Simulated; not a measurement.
In the unnamed program at the PBE+D3(BJ) level (PAW), Pb in the fcc (Cu type) structure (Fm-3m) relaxes to a = 4.959 Å. Pb has 12 nearest neighbours from 3.51 Å (cuboctahedral).

Electronic character: metallic (no gap).

Measured, for comparison: a (Å) 4.902 [static lattice; 0 K; as given in Gábor I. Csonka, John P. Perdew, Adrienn Ruzsinszky et al., Physical Review B (2009), arXiv:0903.4037] against 4.959. The calculation is for a static lattice.

The cell was relaxed with PBE+D3(BJ) under the symmetry of its start. The pairwise dispersion correction was not fitted to metals. Scalar-relativistic: spin–orbit coupling is off unless named, which matters more the heavier the elements.

Potentials: the later of the program's two PAW sets.
